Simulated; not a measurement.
# [Er(NH3)6]3+ (ErN₆H₁₈ (+3)) (quartet): trial inputs and their diagnosis

4 inputs were typed for [Er(NH3)6]3+ (ErN₆H₁₈ (+3)) (quartet). Each is run as it stands; the log then has to tell whether the result can be used.

Method: the settings change from run to run; program: unnamed code, Gaussian basis.

1 further run of the same task is left out (it didn't finish). Runs told in other sessions of the task aren't counted.

### Step 1. The geometry

The geometry comes from an earlier relaxation with PBE-D4/def2-SVP; it is a stationary point, not always the lowest conformer. Er takes a core potential in def2 sets; no spin-orbit term is included.

25 atoms, charge 3, spin multiplicity 4.

Atoms are counted from 1 here; the program's logs count them from 0.

Bond lengths: Er1–N2 2.480 Å, Er1–N6 2.480 Å, Er1–N10 2.479 Å, Er1–N14 2.479 Å, Er1–N18 2.480 Å, Er1–N22 2.479 Å, N2–H3 1.038 Å, N2–H4 1.038 Å, N2–H5 1.038 Å, N6–H7 1.038 Å, N6–H8 1.038 Å, N6–H9 1.038 Å, N10–H11 1.038 Å, N10–H12 1.038 Å, N10–H13 1.038 Å, N14–H15 1.038 Å, N14–H16 1.038 Å, N14–H17 1.038 Å and more. Angles: N2–Er1–N6 179.5°, N2–Er1–N10 88.2°, N2–Er1–N14 92.4°, N2–Er1–N18 91.2°, N2–Er1–N22 88.2°, N6–Er1–N10 92.3°, N6–Er1–N14 87.1°, N6–Er1–N18 88.7°, N6–Er1–N22 91.9°, N10–Er1–N14 179.4°, N10–Er1–N18 92.0°, N10–Er1–N22 87.6°, N14–Er1–N18 88.1°, N14–Er1–N22 92.3°, N18–Er1–N22 179.3°, Er1–N2–H3 115.5°, Er1–N2–H4 115.7°, Er1–N2–H5 115.1° and more.

### Step 2. Try 1

The input, in.yaml:

```yaml
crystal:
  periodic: [false, false, false]
  atoms:
    - {symbol: Er, position_ang: [0.000241, 0.000077, 0.000593]}
    - {symbol: N, position_ang: [0.037559, -0.023898, 2.480632]}
    - {symbol: H, position_ang: [0.876794, 0.401339, 2.919442]}
    - {symbol: H, position_ang: [-0.005313, -0.962255, 2.922071]}
    - {symbol: H, position_ang: [-0.744645, 0.482896, 2.938244]}
    - {symbol: N, position_ang: [-0.056966, 0.028903, -2.478253]}
    - {symbol: H, position_ang: [-0.869102, -0.451470, -2.911099]}
    - {symbol: H, position_ang: [0.754352, -0.421855, -2.943675]}
    - {symbol: H, position_ang: [-0.082049, 0.969093, -2.917172]}
    - {symbol: N, position_ang: [2.478461, -0.063735, 0.040691]}
    - {symbol: H, position_ang: [2.941923, 0.865236, 0.030265]}
    - {symbol: H, position_ang: [2.924095, -0.554201, -0.758643]}
    - {symbol: H, position_ang: [2.905897, -0.527497, 0.864761]}
    - {symbol: N, position_ang: [-2.477254, 0.058333, -0.066419]}
    - {symbol: H, position_ang: [-2.896419, 0.626946, -0.826483]}
    - {symbol: H, position_ang: [-2.937671, 0.432698, 0.785545]}
    - {symbol: H, position_ang: [-2.934072, -0.866088, -0.189108]}
    - {symbol: N, position_ang: [-0.021308, 2.479572, -0.027866]}
    - {symbol: H, position_ang: [0.235335, 2.927817, 0.872979]}
    - {symbol: H, position_ang: [-0.933438, 2.919953, -0.253588]}
    - {symbol: H, position_ang: [0.627206, 2.928183, -0.703184]}
    - {symbol: N, position_ang: [0.039793, -2.478378, 0.051775]}
    - {symbol: H, position_ang: [-0.133961, -2.936455, -0.863888]}
    - {symbol: H, position_ang: [-0.661781, -2.926531, 0.672215]}
    - {symbol: H, position_ang: [0.932321, -2.908653, 0.360177]}
basis:
  gaussian: {orbitals: def2-TZVP, point_charges: [{charge: 1.00, position_ang: [6.595, 0.889, 0.724]}]}
total_charge: 3
magnetization: {spin_polarized: true, initial_magnetization: 3}
hamiltonian: {xc: {name: r2SCAN50}, dispersion: d3bj}
scf: {omitted_lower_state_checks: [starts]}
```

Started as:

```bash
$ dft run in.yaml --threads 4 --pin off --events-out ev --progress --plain --max-ram 6963MiB
```

What it wrote:

```text
Warning: the engine holds no damping parameters fitted to this dispersion correction and functional, so the run takes those fitted to r2scan50 beside the three-body term, which d3bj leaves out (hamiltonian.dispersion, under Limitations)
Functional definition: r2SCAN50
  name "r2SCAN50"
  cite "Bursch, Neugebauer, Ehlert & Grimme, J. Chem. Phys. 156, 134105 (2022) doi:10.1063/5.0086040"
  cite "Furness, Kaplan, Ning, Perdew & Sun, J. Phys. Chem. Lett. 11, 8208 (2020) doi:10.1021/acs.jpclett.0c02405"
  cite "Furness, Kaplan, Ning, Perdew & Sun, J. Phys. Chem. Lett. 11, 9248 (2020) doi:10.1021/acs.jpclett.0c03077"
  parent r2scan
  parameter a = 0.5
  parameter k0 = 0.174
  parameter k1 = 0.065
  parameter a1 = 4.9479
  exchange = (1 - a)*r2scan_x(k0 = k0, k1 = k1, a1 = a1) + a*exact_x
  correlation = r2scan_c
these checks for a lower state are left out or cut short: starts
basis functions trapped inside cores are left out: 1
2655 factors; their error is unknown
mean field evaluation 1: about -36649.2895 eV, gradient 3.4e2 eV
mean field evaluation 2: about -33213.5984 eV, gradient 1.1e3 eV
mean field evaluation 4: about -34699.6767 eV, gradient 8.0e2 eV
mean field evaluation 8: about -36817.2295 eV, gradient 3.4e1 eV
mean field evaluation 16: about -36818.6686 eV, gradient 1.0e0 eV
mean field evaluation 32: about -36820.7923 eV, gradient 4.9e-2 eV
Error: SIGTERM received: run cancelled behind 38 evaluations of the mean field
```

Run time: 16 min. Hardware: 4 threads of Intel Xeon at 2.50GHz, shared host.

What is wrong: The job was cancelled at its limit on wall time, after 38 evaluations of the mean field. The size of the job: 25 atoms, 390 basis functions. What to do: restart with a longer limit.

### Step 3. Try 2

The input, in.yaml:

```yaml
crystal:
  periodic: [false, false, false]
  atoms:
    - {symbol: Er, position_ang: [0.000241, 0.000077, 0.000593]}
    - {symbol: N, position_ang: [0.037559, -0.023898, 2.480632]}
    - {symbol: H, position_ang: [0.876794, 0.401339, 2.919442]}
    - {symbol: H, position_ang: [-0.005313, -0.962255, 2.922071]}
    - {symbol: H, position_ang: [-0.744645, 0.482896, 2.938244]}
    - {symbol: N, position_ang: [-0.056966, 0.028903, -2.478253]}
    - {symbol: H, position_ang: [-0.869102, -0.451470, -2.911099]}
    - {symbol: H, position_ang: [0.754352, -0.421855, -2.943675]}
    - {symbol: H, position_ang: [-0.082049, 0.969093, -2.917172]}
    - {symbol: N, position_ang: [2.478461, -0.063735, 0.040691]}
    - {symbol: H, position_ang: [2.941923, 0.865236, 0.030265]}
    - {symbol: H, position_ang: [2.924095, -0.554201, -0.758643]}
    - {symbol: H, position_ang: [2.905897, -0.527497, 0.864761]}
    - {symbol: N, position_ang: [-2.477254, 0.058333, -0.066419]}
    - {symbol: H, position_ang: [-2.896419, 0.626946, -0.826483]}
    - {symbol: H, position_ang: [-2.937671, 0.432698, 0.785545]}
    - {symbol: H, position_ang: [-2.934072, -0.866088, -0.189108]}
    - {symbol: N, position_ang: [-0.021308, 2.479572, -0.027866]}
    - {symbol: H, position_ang: [0.235335, 2.927817, 0.872979]}
    - {symbol: H, position_ang: [-0.933438, 2.919953, -0.253588]}
    - {symbol: H, position_ang: [0.627206, 2.928183, -0.703184]}
    - {symbol: N, position_ang: [0.039793, -2.478378, 0.051775]}
    - {symbol: H, position_ang: [-0.133961, -2.936455, -0.863888]}
    - {symbol: H, position_ang: [-0.661781, -2.926531, 0.672215]}
    - {symbol: H, position_ang: [0.932321, -2.908653, 0.360177]}
basis:
  gaussian: {orbitals: def2-TZVPPP, final_grid: {core_spheres: 20, valence_spheres: 16, degree: 47}}
total_charge: 3
magnetization: {spin_polarized: true, initial_magnetization: 3}
hamiltonian: {xc: {name: SPW92}, pseudopotentials: {relativity: scalar}}
scf: {omitted_lower_state_checks: [starts]}
output: {forces: true}
```

Launched as before.

What it wrote:

```text
Error: <dir> can't be read: No such file or directory (os error 2)
```

Run time: 0.05 s. Hardware: 4 threads of Intel Xeon at 2.50GHz, shared host.

What is wrong: Nothing was computed: the input was turned down at the start. The line that matters: «<dir> can't be read: No such file or directory (os error 2)» No basis of that name is known. Remedy: name a listed orbital basis.

### Step 4. Try 3

The input, in.yaml:

```yaml
crystal:
  periodic: [false, false, false]
  atoms:
    - {symbol: Er, position_ang: [0.000253, 0.000081, 0.000622]}
    - {symbol: N, position_ang: [0.039437, -0.025093, 2.604663]}
    - {symbol: H, position_ang: [0.920634, 0.421406, 3.065414]}
    - {symbol: H, position_ang: [-0.005578, -1.010368, 3.068174]}
    - {symbol: H, position_ang: [-0.781877, 0.507040, 3.085156]}
    - {symbol: N, position_ang: [-0.059814, 0.030348, -2.602166]}
    - {symbol: H, position_ang: [-0.912557, -0.474043, -3.056654]}
    - {symbol: H, position_ang: [0.792070, -0.442947, -3.090859]}
    - {symbol: H, position_ang: [-0.086151, 1.017547, -3.063030]}
    - {symbol: N, position_ang: [2.602384, -0.066922, 0.042726]}
    - {symbol: H, position_ang: [3.089019, 0.908498, 0.031778]}
    - {symbol: H, position_ang: [3.070300, -0.581911, -0.796575]}
    - {symbol: H, position_ang: [3.051192, -0.553872, 0.907999]}
    - {symbol: N, position_ang: [-2.601117, 0.061250, -0.069740]}
    - {symbol: H, position_ang: [-3.041240, 0.658294, -0.867807]}
    - {symbol: H, position_ang: [-3.084554, 0.454332, 0.824822]}
    - {symbol: H, position_ang: [-3.080776, -0.909393, -0.198563]}
    - {symbol: N, position_ang: [-0.022374, 2.603551, -0.029259]}
    - {symbol: H, position_ang: [0.247102, 3.074208, 0.916628]}
    - {symbol: H, position_ang: [-0.980110, 3.065950, -0.266268]}
    - {symbol: H, position_ang: [0.658566, 3.074592, -0.738343]}
    - {symbol: N, position_ang: [0.041783, -2.602297, 0.054364]}
    - {symbol: H, position_ang: [-0.140659, -3.083278, -0.907083]}
    - {symbol: H, position_ang: [-0.694870, -3.072857, 0.705826]}
    - {symbol: H, position_ang: [0.978937, -3.054085, 0.378186]}
basis:
  gaussian: {orbitals: def2-SVP}
total_charge: 3
magnetization: {spin_polarized: true, initial_magnetization: 3}
hamiltonian: {xc: {name: B2PLYP}, dispersion: d4}
scf: {omitted_lower_state_checks: [starts]}
```

Same command.

What it wrote:

```text
Error: invalid value for `hamiltonian.dispersion`: no damping is tabulated for this functional; type it, or the functional that lends it
```

Wall time 0.05 s (4 threads of Intel Xeon at 2.50GHz, shared host).

What is wrong: Refused before any calculation. The dispersion term doesn't go with the functional. Its coordinates are also moved off the relaxed structure (shortest distance 1.09 Å, against 1.04 Å), and have to be restored too. To mend it, leave the dispersion key out, or pick one that has parameters for this functional.

### Step 5. Try 4

The input, in.yaml:

```yaml
crystal:
  periodic: [false, false, false]
  atoms:
    - {symbol: Er, position_ang: [0.000241, 0.000077, 0.000593]}
    - {symbol: N, position_ang: [0.037559, -0.023898, 2.480632]}
    - {symbol: H, position_ang: [0.876794, 0.401339, 2.919442]}
    - {symbol: H, position_ang: [-0.005313, -0.962255, 2.922071]}
    - {symbol: H, position_ang: [-0.744645, 0.482896, 2.938244]}
    - {symbol: N, position_ang: [-0.056966, 0.028903, -2.478253]}
    - {symbol: H, position_ang: [-0.869102, -0.451470, -2.911099]}
    - {symbol: H, position_ang: [0.754352, -0.421855, -2.943675]}
    - {symbol: H, position_ang: [-0.082049, 0.969093, -2.917172]}
    - {symbol: N, position_ang: [2.478461, -0.063735, 0.040691]}
    - {symbol: H, position_ang: [2.941923, 0.865236, 0.030265]}
    - {symbol: H, position_ang: [2.924095, -0.554201, -0.758643]}
    - {symbol: H, position_ang: [2.905897, -0.527497, 0.864761]}
    - {symbol: N, position_ang: [-2.477254, 0.058333, -0.066419]}
    - {symbol: H, position_ang: [-2.896419, 0.626946, -0.826483]}
    - {symbol: H, position_ang: [-2.937671, 0.432698, 0.785545]}
    - {symbol: H, position_ang: [-2.934072, -0.866088, -0.189108]}
    - {symbol: N, position_ang: [-0.021308, 2.479572, -0.027866]}
    - {symbol: H, position_ang: [0.235335, 2.927817, 0.872979]}
    - {symbol: H, position_ang: [-0.933438, 2.919953, -0.253588]}
    - {symbol: H, position_ang: [0.627206, 2.928183, -0.703184]}
    - {symbol: N, position_ang: [0.039793, -2.478378, 0.051775]}
    - {symbol: H, position_ang: [-0.133961, -2.936455, -0.863888]}
    - {symbol: H, position_ang: [-0.661781, -2.926531, 0.672215]}
    - {symbol: H, position_ang: [0.932321, -2.908653, 0.360177]}
basis:
  gaussian: {orbitals: def2-SVP}
total_charge: 3
magnetization: {spin_polarized: true, initial_magnetization: 3}
hamiltonian: {xc: {name: r2SCAN}}
md: {timestep: 0.5 fs, n_steps: 12, ensemble: nve, temperature: 500, initial_velocities: maxwell_boltzmann, seed: 159}
scf: {omitted_lower_state_checks: [starts]}
```

Same command.

What it wrote:

```text
Functional definition: r2SCAN
  name "r2SCAN"
  cite "Furness, Kaplan, Ning, Perdew & Sun, J. Phys. Chem. Lett. 11, 8208 (2020) doi:10.1021/acs.jpclett.0c02405"
  cite "Furness, Kaplan, Ning, Perdew & Sun, J. Phys. Chem. Lett. 11, 9248 (2020) doi:10.1021/acs.jpclett.0c03077"
  parent r2scan
  parameter k0 = 0.174
  parameter k1 = 0.065
  parameter a1 = 4.9479
  exchange = r2scan_x(k0 = k0, k1 = k1, a1 = a1)
  correlation = r2scan_c
these checks for a lower state are left out or cut short: starts
basis functions trapped inside cores are left out: 1
2745 factors; their error is unknown
mean field evaluation 1: about -36637.4207 eV, gradient 3.5e2 eV
mean field evaluation 2: about -32916.3391 eV, gradient 1.2e3 eV
mean field evaluation 4: about -34698.6060 eV, gradient 7.9e2 eV
mean field evaluation 8: about -36752.9953 eV, gradient 2.2e2 eV
mean field evaluation 16: about -36823.7168 eV, gradient 3.9e-2 eV
mean field evaluation 32: about -36823.7182 eV, gradient 2.8e-5 eV
mean field -36823.71818714 eV, -1353.2466833648 hartree, gradient 2.0e-8 eV, S^2 3.752616; 0 other end points of the search recorded, 0 dependent functions left out
the calculation of the forces begins
reference -36823.71821824 eV, -1353.2466845077 hartree; 50, 47 occupied and 204, 207 virtual orbitals, 2745 factors
md step     0: t =     0.00 fs  T =   500.0 K  F+E_penalty+E_count = -36823.71818714 eV  E_kin = 1.486490 eV  conserved = -36822.23169715 eV  (266 SCF iters)
these checks for a lower state are left out or cut short: starts, cluster_reference, orbital_swaps, neighbouring_geometries, increment
basis functions trapped inside cores are left out: 1
2745 factors; their error is unknown
mean field -36823.65781921 eV, -1353.2444648841 hartree, gradient 9.9e-9 eV, S^2 3.752617; 0 other end points of the search recorded, 0 dependent functions left out
the calculation of the forces begins
reference -36823.65785035 eV, -1353.2444660284 hartree; 50, 47 occupied and 204, 207 virtual orbitals, 2745 factors
md step     1: t =     0.50 fs  T =   480.2 K  F+E_penalty+E_count = -36823.65781921 eV  E_kin = 1.427566 eV  conserved = -36822.23025364 eV  (214 SCF iters)
these checks for a lower state are left out or cut short: starts, cluster_reference, orbital_swaps, neighbouring_geometries, increment
basis functions trapped inside cores are left out: 1
2745 factors; their error is unknown
mean field evaluation 64: about -36823.5101 eV, gradient 2.8e-1 eV
mean field -36823.51034423 eV, -1353.2390452788 hartree, gradient 2.1e-8 eV, S^2 3.752618; 0 other end points of the search recorded, 0 dependent functions left out
the calculation of the forces begins
reference -36823.51037539 eV, -1353.2390464237 hartree; 50, 47 occupied and 204, 207 virtual orbitals, 2745 factors
md step     2: t =     1.00 fs  T =   431.6 K  F+E_penalty+E_count = -36823.51034423 eV  E_kin = 1.283217 eV  conserved = -36822.22712720 eV  (212 SCF iters)
[... 7 lines left out ...]
md step     3: t =     1.50 fs  T =   370.4 K  F+E_penalty+E_count = -36823.32452630 eV  E_kin = 1.101240 eV  conserved = -36822.22328587 eV  (228 SCF iters)
these checks for a lower state are left out or cut short: starts, cluster_reference, orbital_swaps, neighbouring_geometries, increment
basis functions trapped inside cores are left out: 1
2745 factors; their error is unknown
mean field -36823.16017506 eV, -1353.2261767991 hartree, gradient 2.3e-8 eV, S^2 3.752621; 0 other end points of the search recorded, 0 dependent functions left out
the calculation of the forces begins
reference -36823.16020622 eV, -1353.2261779443 hartree; 50, 47 occupied and 204, 207 virtual orbitals, 2745 factors
md step     4: t =     2.00 fs  T =   316.2 K  F+E_penalty+E_count = -36823.16017506 eV  E_kin = 0.940043 eV  conserved = -36822.22013218 eV  (227 SCF iters)
these checks for a lower state are left out or cut short: starts, cluster_reference, orbital_swaps, neighbouring_geometries, increment
basis functions trapped inside cores are left out: 1
2745 factors; their error is unknown
mean field evaluation 128: about -36823.1528 eV, gradient 1.0e0 eV
Error: SIGTERM received: run cancelled behind 132 evaluations of the mean field
```

It took 31 min on 4 threads of Intel Xeon at 2.50GHz, shared host.

Diagnosis: The run was stopped at its time limit, after 132 evaluations of the mean field. It gives no final result. The size of the job: 25 atoms, 255 basis functions. The cure: allow more time or more cores.

### Step 6. How the tries ended

```tsv
try	level	ended	cause	time
1	r2SCAN50/def2-TZVP	timeout	the time limit	16 min
2	SPW92/def2-TZVPPP	refused	no basis of that name is known	0.05 s
3	B2PLYP/def2-SVP	refused	the dispersion term doesn't go with the functional	0.05 s
4	r2SCAN/def2-SVP	timeout	the time limit	31 min
```

2 timeout, 2 refused. A refusal costs next to no computing time.
